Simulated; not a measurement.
**CHPSi (singlet): correlated methods under varied settings**

What do other methods and options give for CHPSi (singlet) at this geometry, and how long do they take?

The runs use an electronic-structure code, Gaussian basis; the settings change from run to run.

22 further runs of the same task are left out: 12 that didn't finish, 10 set aside as unsound or not needed.

## Step 1: The geometry

The geometry is a PBE0/def2-TZVP stationary point (not a proven minimum).

4 atoms, charge 0, spin multiplicity 1.

Atoms are counted from 1 here; the program's logs count them from 0.

Bond lengths: P1–C2 1.687 Å, P1–Si3 2.222 Å, C2–Si3 1.813 Å, C2–H4 1.084 Å. Angles: C2–P1–Si3 53.1°, P1–C2–Si3 78.7°, P1–C2–H4 133.6°, Si3–C2–H4 147.6°, P1–Si3–C2 48.1°.

As a file:

```
P     0.00000   -0.30073    1.03480
C     0.00000    1.08868    0.07811
Si    0.00000   -0.21105   -1.18539
H     0.00000    2.14928    0.30010
```

## Step 2: MP2 on RHF/6-31G*

The input, in.yaml:

```yaml
crystal:
  periodic: [false, false, false]
  atoms:
    - {symbol: P, position_ang: [0.000000, -0.300730, 1.034802]}
    - {symbol: C, position_ang: [0.000000, 1.088676, 0.078110]}
    - {symbol: Si, position_ang: [0.000000, -0.211047, -1.185392]}
    - {symbol: H, position_ang: [0.000000, 2.149284, 0.300101]}
basis:
  gaussian: {orbitals: "6-31G*"}
magnetization: {spin_polarized: false}
hamiltonian: {pseudopotentials: {relativity: scalar}}
correlation: {method: mp2, electrons: valence}
```

Launch:

```sh
> dft run in.yaml --threads 1 --pin off --events-out ev --progress --plain --max-ram 2393MiB
```

Standard output:

```text
Functional definition: HF
  name "HF"
  cite "Fock, Z. Phys. 61, 126 (1930) doi:10.1007/BF01340294"
  parent pbe
  exchange = exact_x
  correlation = 0
507 factors; integrals over basis functions are off by at most 8.5e-4 eV
mean field evaluation 1: about -18211.8430 eV, gradient 1.7e1 eV
mean field evaluation 2: about -18211.8851 eV, gradient 1.7e1 eV
mean field evaluation 4: about -18212.8018 eV, gradient 2.8e0 eV
mean field evaluation 8: about -18212.8351 eV, gradient 4.6e-4 eV
mean field -18212.83514393 eV, -669.3093464365 hartree, gradient 5.5e-6 eV, S^2 0.000000; 0 other end points of the search recorded, 0 dependent functions left out
11 core orbitals not correlated: weight in the atoms' cores, before any rotation towards them, 1.000 or more for the frozen orbitals, at most 0.000 for the correlated occupied ones
reference -18212.83514393 eV, -669.3093464365 hartree; 7, 7 occupied and 37, 37 virtual orbitals, 507 factors
second order -8.33500782 eV of doubles, -0.00000000 eV of singles
Total energy: -18221.17015175 eV, -669.6156523242 hartree
Relativity: scalar
```

Run time: 4 s. Hardware: 1 thread of Intel Xeon at 2.50GHz, shared host.

## Step 3: MP2 on RHF/cc-pVDZ

Edit in.yaml of step 2 so:

```diff
@@ -8,5 +8,5 @@
 basis:
-  gaussian: {orbitals: "6-31G*"}
+  gaussian: {orbitals: cc-pVDZ}
 magnetization: {spin_polarized: false}
-hamiltonian: {pseudopotentials: {relativity: scalar}}
-correlation: {method: mp2, electrons: valence}
+correlation: {method: mp2, electrons: outside_noble_gas}
+scf: {lower_state_search: full}
```

Same command.

Standard output:

```text
Functional definition: HF
  name "HF"
  cite "Fock, Z. Phys. 61, 126 (1930) doi:10.1007/BF01340294"
  parent pbe
  exchange = exact_x
  correlation = 0
553 factors; integrals over basis functions are off by at most 1.3e-3 eV
mean field evaluation 1: about -18177.5889 eV, gradient 1.8e1 eV
mean field evaluation 2: about -18177.6442 eV, gradient 1.8e1 eV
mean field evaluation 4: about -18178.7547 eV, gradient 2.7e0 eV
mean field evaluation 8: about -18178.7902 eV, gradient 1.9e-1 eV
mean field -18178.79068921 eV, -668.0582358017 hartree, gradient 1.1e-6 eV, S^2 0.000000; 0 other end points of the search recorded, 0 dependent functions left out
11 core orbitals not correlated: weight in the atoms' cores, before any rotation towards them, 1.000 or more for the frozen orbitals, at most 0.000 for the correlated occupied ones
reference -18178.79068921 eV, -668.0582358017 hartree; 7, 7 occupied and 37, 37 virtual orbitals, 553 factors
second order -8.69344210 eV of doubles, -0.00000000 eV of singles
Total energy: -18187.48413131 eV, -668.3777139061 hartree
```

It took 4.6 s on 1 thread of Intel Xeon at 2.50GHz, shared host.

## Step 4: CCSD on RHF/def2-mTZVP

Edit in.yaml of step 3 so:

```diff
@@ -8,5 +8,4 @@
 basis:
-  gaussian: {orbitals: cc-pVDZ}
+  gaussian: {orbitals: def2-mTZVP}
 magnetization: {spin_polarized: false}
-correlation: {method: mp2, electrons: outside_noble_gas}
-scf: {lower_state_search: full}
+correlation: {method: ccsd, electrons: outside_noble_gas}
```

Launched as before.

Standard output (excerpt; [...] marks lines left out):

```text
Functional definition: HF
  name "HF"
  cite "Fock, Z. Phys. 61, 126 (1930) doi:10.1007/BF01340294"
  parent pbe
[...]
565 factors; integrals over basis functions are off by at most 1.2e-3 eV
[...]
mean field -18178.96626302 eV, -668.0646880200 hartree, gradient 5.9e-6 eV, S^2 0.000000; 1 other end points of the search recorded, 0 dependent functions left out
11 core orbitals not correlated: weight in the atoms' cores, before any rotation towards them, 1.000 or more for the frozen orbitals, at most 0.000 for the correlated occupied ones
reference -18178.96626302 eV, -668.0646880200 hartree; 7, 7 occupied and 48, 48 virtual orbitals, 565 factors
second order -8.55795890 eV of doubles, -0.00000000 eV of singles
cycle   1  -8.79202295 eV  change   -2.3e-1 eV  update   9.5e-2
[...]
cycle   9  -9.22289057 eV  change    1.7e-5 eV  update   1.7e-5
Total energy: -18188.18915359 eV, -668.4036229970 hartree
```

Run time: 12 s. Hardware: 1 thread of Intel Xeon at 2.50GHz, shared host.

From the report: correlation -9.2229 eV; T1 0.017; largest double amplitude 0.08.

## Step 5: HF/6-31G*

Edit in.yaml of step 4 so:

```diff
@@ -8,4 +8,6 @@
 basis:
-  gaussian: {orbitals: def2-mTZVP}
-magnetization: {spin_polarized: false}
-correlation: {method: ccsd, electrons: outside_noble_gas}
+  gaussian: {orbitals: "6-31G*"}
+magnetization: {spin_polarized: true, initial_magnetization: 0}
+hamiltonian: {xc: hf}
+scf: {lower_state_search: full}
+output: {orbitals: {seedname: orbitals}}
```

Launched as before.

Standard output:

```text
Functional definition: HF
  name "HF"
  cite "Fock, Z. Phys. 61, 126 (1930) doi:10.1007/BF01340294"
  parent pbe
  exchange = exact_x
  correlation = 0
507 factors; integrals over basis functions are off by at most 8.6e-4 eV
mean field evaluation 1: about -18176.7220 eV, gradient 1.2e1 eV
mean field evaluation 2: about -18176.7647 eV, gradient 1.2e1 eV
mean field evaluation 4: about -18177.6837 eV, gradient 2.0e0 eV
mean field evaluation 8: about -18177.7167 eV, gradient 1.3e-1 eV
mean field evaluation 16: about -18176.5860 eV, gradient 5.8e0 eV
mean field evaluation 32: about -18177.5069 eV, gradient 1.4e0 eV
mean field evaluation 64: about -18176.4775 eV, gradient 4.6e0 eV
mean field -18177.71721666 eV, -668.0187864130 hartree, gradient 8.7e-6 eV, S^2 0.000000; 0 other end points of the search recorded, 0 dependent functions left out
reference -18177.71721666 eV, -668.0187864130 hartree; 18, 18 occupied and 37, 37 virtual orbitals, 507 factors
Total energy: -18177.71721666 eV, -668.0187864130 hartree
```

Wall time 9.1 s (1 thread of Intel Xeon at 2.50GHz, shared host).

From the report: ⟨S²⟩ of the determinant 0.000 (pure singlet: 0.00).

## Step 6: BCCD(T)/def2-SVPD

The input, in.yaml:

```yaml
crystal:
  periodic: [false, false, false]
  atoms:
    - {symbol: P, position_ang: [0.000000, -0.300730, 1.034802]}
    - {symbol: C, position_ang: [0.000000, 1.088676, 0.078110]}
    - {symbol: Si, position_ang: [0.000000, -0.211047, -1.185392]}
    - {symbol: H, position_ang: [0.000000, 2.149284, 0.300101]}
basis:
  gaussian: {orbitals: def2-SVPD}
magnetization: {spin_polarized: false}
hamiltonian: {xc: {name: PBE}}
correlation: {method: bccd_t, electrons: outside_noble_gas, diis_vectors: 2}
```

Same command.

Standard output (excerpt; [...] marks lines left out):

```text
Functional definition: PBE
  name "PBE"
  cite "Perdew, Burke & Ernzerhof, Phys. Rev. Lett. 77, 3865 (1996) doi:10.1103/PhysRevLett.77.3865"
  parent pbe
[...]
726 factors; integrals over basis functions are off by at most 1.2e-3 eV
[...]
mean field -18202.02584863 eV, -668.9121121608 hartree, gradient 6.8e-6 eV, S^2 0.000000; 0 other end points of the search recorded, 0 dependent functions left out
11 core orbitals not correlated: weight in the atoms' cores, before any rotation towards them, 1.000 or more for the frozen orbitals, at most 0.000 for the correlated occupied ones
reference -18171.91917752 eV, -667.8057124047 hartree; 7, 7 occupied and 58, 58 virtual orbitals, 726 factors
second order -9.57627815 eV of doubles, -0.36701097 eV of singles
cycle   1  -9.76157353 eV  change    1.7e-1 eV  update   9.9e-2
[...]
cycle  12  -10.20279374 eV  change    7.6e-7 eV  update   1.1e-5
perturbative correction -0.57073863 eV, -0.0209742576 hartree
Total energy: -18182.69270989 eV, -668.2016324166 hartree
```

Wall time 19 s (1 thread of Intel Xeon at 2.50GHz, shared host).

From the report: correlation -10.7735 eV; largest double amplitude 0.06.

## Step 7: MP2 on RHF/cc-pVDZ

Edit in.yaml of step 6 so:

```diff
@@ -8,5 +8,4 @@
 basis:
-  gaussian: {orbitals: def2-SVPD}
+  gaussian: {orbitals: cc-pVDZ}
 magnetization: {spin_polarized: false}
-hamiltonian: {xc: {name: PBE}}
-correlation: {method: bccd_t, electrons: outside_noble_gas, diis_vectors: 2}
+correlation: {method: mp2, electrons: outside_noble_gas}
```

Launched as before.

Standard output:

```text
Functional definition: HF
  name "HF"
  cite "Fock, Z. Phys. 61, 126 (1930) doi:10.1007/BF01340294"
  parent pbe
  exchange = exact_x
  correlation = 0
553 factors; integrals over basis functions are off by at most 1.3e-3 eV
mean field evaluation 1: about -18177.5889 eV, gradient 1.8e1 eV
mean field evaluation 2: about -18177.6442 eV, gradient 1.8e1 eV
mean field evaluation 4: about -18178.7547 eV, gradient 2.7e0 eV
mean field evaluation 8: about -18178.7902 eV, gradient 1.9e-1 eV
mean field -18178.79068921 eV, -668.0582358017 hartree, gradient 1.1e-6 eV, S^2 0.000000; 0 other end points of the search recorded, 0 dependent functions left out
11 core orbitals not correlated: weight in the atoms' cores, before any rotation towards them, 1.000 or more for the frozen orbitals, at most 0.000 for the correlated occupied ones
reference -18178.79068921 eV, -668.0582358017 hartree; 7, 7 occupied and 37, 37 virtual orbitals, 553 factors
second order -8.69344210 eV of doubles, -0.00000000 eV of singles
Total energy: -18187.48413131 eV, -668.3777139061 hartree
```

Wall time 3.6 s (1 thread of Intel Xeon at 2.50GHz, shared host).

## Step 8: CASSCF(14,8)/STO-3G

Edit in.yaml of step 7 so:

```diff
@@ -8,4 +8,4 @@
 basis:
-  gaussian: {orbitals: cc-pVDZ}
-magnetization: {spin_polarized: false}
-correlation: {method: mp2, electrons: outside_noble_gas}
+  gaussian: {orbitals: STO-3G}
+correlation: {active_space: {window: {electrons: 14, orbitals: 8}}}
+accuracy: high
```

Launched as before.

Standard output:

```text
Functional definition: HF
  name "HF"
  cite "Fock, Z. Phys. 61, 126 (1930) doi:10.1007/BF01340294"
  parent pbe
  exchange = exact_x
  correlation = 0
449 factors; integrals over basis functions are off by at most 1.9e-9 eV
mean field evaluation 1: about -17969.9216 eV, gradient 8.0e0 eV
mean field evaluation 2: about -17969.9562 eV, gradient 8.0e0 eV
mean field evaluation 4: about -17970.2654 eV, gradient 1.4e0 eV
mean field evaluation 8: about -17970.2748 eV, gradient 8.2e-3 eV
mean field -17970.27479666 eV, -660.3954180875 hartree, gradient 3.6e-8 eV, S^2 0.000000; 0 other end points of the search recorded, 0 dependent functions left out
reference -17970.27479666 eV, -660.3954180875 hartree; 18, 18 occupied and 6, 6 virtual orbitals, 449 factors
state -17971.31688627 eV, -660.4337141743 hartree
Total energy: -17971.31688627 eV, -660.4337141743 hartree
```

Run time: 4.9 s. Hardware: 1 thread of Intel Xeon at 2.50GHz, shared host.

From the report: 64 determinants; active occupations 2.00, 2.00, 2.00, 2.00, 2.00, 2.00, 1.88, 0.12.

## Step 9: HF/cc-pVDZ

Edit in.yaml of step 8 so:

```diff
@@ -8,4 +8,7 @@
 basis:
-  gaussian: {orbitals: STO-3G}
-correlation: {active_space: {window: {electrons: 14, orbitals: 8}}}
+  gaussian: {orbitals: cc-pVDZ}
+magnetization: {spin_polarized: true, initial_magnetization: 0}
+hamiltonian: {xc: hf, pseudopotentials: {relativity: scalar}}
 accuracy: high
+scf: {lower_state_search: full}
+output: {orbitals: {seedname: orbitals}}
```

Launched as before.

Standard output:

```text
Functional definition: HF
  name "HF"
  cite "Fock, Z. Phys. 61, 126 (1930) doi:10.1007/BF01340294"
  parent pbe
  exchange = exact_x
  correlation = 0
1201 factors; integrals over basis functions are off by at most 3.4e-9 eV
mean field evaluation 1: about -18212.5836 eV, gradient 1.3e1 eV
mean field evaluation 2: about -18212.6381 eV, gradient 1.3e1 eV
mean field evaluation 4: about -18213.7504 eV, gradient 1.9e0 eV
mean field evaluation 8: about -18213.7860 eV, gradient 1.4e-1 eV
mean field evaluation 16: about -18213.7866 eV, gradient 2.5e-8 eV
mean field evaluation 32: about -18213.5670 eV, gradient 1.4e0 eV
mean field evaluation 64: about -18206.1810 eV, gradient 8.2e0 eV
mean field evaluation 96: about -18213.7866 eV, gradient 2.5e-8 eV
mean field -18213.78655282 eV, -669.3443100682 hartree, gradient 2.5e-8 eV, S^2 0.000000; 0 other end points of the search recorded, 0 dependent functions left out
reference -18213.78655282 eV, -669.3443100682 hartree; 18, 18 occupied and 37, 37 virtual orbitals, 1201 factors
Total energy: -18213.78655282 eV, -669.3443100682 hartree
Relativity: scalar
```

Wall time 17 s (1 thread of Intel Xeon at 2.50GHz, shared host).

From the report: ⟨S²⟩ of the determinant 0.000 (pure singlet: 0.00).

## Step 10: BCCD on RHF/cc-pVDZ

The input, in.yaml:

```yaml
crystal:
  periodic: [false, false, false]
  atoms:
    - {symbol: P, position_ang: [0.000000, -0.300730, 1.034802]}
    - {symbol: C, position_ang: [0.000000, 1.088676, 0.078110]}
    - {symbol: Si, position_ang: [0.000000, -0.211047, -1.185392]}
    - {symbol: H, position_ang: [0.000000, 2.149284, 0.300101]}
basis:
  gaussian: {orbitals: cc-pVDZ}
magnetization: {spin_polarized: false}
correlation: {method: bccd, electrons: outside_noble_gas}
```

The command is unchanged.

Standard output (excerpt; [...] marks lines left out):

```text
Functional definition: HF
  name "HF"
  cite "Fock, Z. Phys. 61, 126 (1930) doi:10.1007/BF01340294"
  parent pbe
[...]
553 factors; integrals over basis functions are off by at most 1.3e-3 eV
[...]
mean field -18178.79068921 eV, -668.0582358017 hartree, gradient 1.1e-6 eV, S^2 0.000000; 0 other end points of the search recorded, 0 dependent functions left out
11 core orbitals not correlated: weight in the atoms' cores, before any rotation towards them, 1.000 or more for the frozen orbitals, at most 0.000 for the correlated occupied ones
reference -18178.79068921 eV, -668.0582358017 hartree; 7, 7 occupied and 37, 37 virtual orbitals, 553 factors
second order -8.69344210 eV of doubles, -0.00000000 eV of singles
cycle   1  -9.02347156 eV  change   -3.3e-1 eV  update   9.4e-2
[...]
cycle  10  -9.41257884 eV  change    7.5e-6 eV  update   1.5e-5
Total energy: -18188.20326806 eV, -668.4041416941 hartree
```

It took 7.5 s on 1 thread of Intel Xeon at 2.50GHz, shared host.

From the report: correlation -9.4126 eV; largest double amplitude 0.08.

## Step 11: The runs in one table

Where basis and cores are those of an earlier RCCSDT(Q)/cc-pVDZ run (-18188.7686 eV), and the state is the same kind, the miss against it is given.

```tsv
level	correlated	functions	energy (eV)	from RCCSDT(Q) (meV)	time
MP2 on RHF/6-31G* (relativity set)	valence	55	-18221.1702		4 s
MP2 on RHF/cc-pVDZ	outside noble gas	55	-18187.4841	1284.5	4.6 s
CCSD on RHF/def2-mTZVP	outside noble gas	66	-18188.1892		12 s
HF/6-31G*		55	-18177.7172		9.1 s
BCCD(T)/def2-SVPD (on PBE orbitals)	outside noble gas	76	-18182.6927		19 s
MP2 on RHF/cc-pVDZ	outside noble gas	55	-18187.4841	1284.5	3.6 s
CASSCF(14,8)/STO-3G		24	-17971.3169		4.9 s
HF/cc-pVDZ (relativity set)		55	-18213.7866		17 s
BCCD on RHF/cc-pVDZ	outside noble gas	55	-18188.2033	565.4	7.5 s
```

## Step 12: What came out

| quantity | value |
| --- | --- |
| runs | 9 |
| quickest | MP2 on RHF/cc-pVDZ, 3.6 s |
| slowest | BCCD(T)/def2-SVPD (on PBE orbitals), 19 s |

Total energies in different bases, with other cores or another treatment of relativity can't be set against each other. BCCD(T)/def2-SVPD (on PBE orbitals) took 5 times as long as MP2 on RHF/cc-pVDZ; the jobs differ in more than the method. Among the correlated runs with a miss given, it spans +565 to +1284 meV.
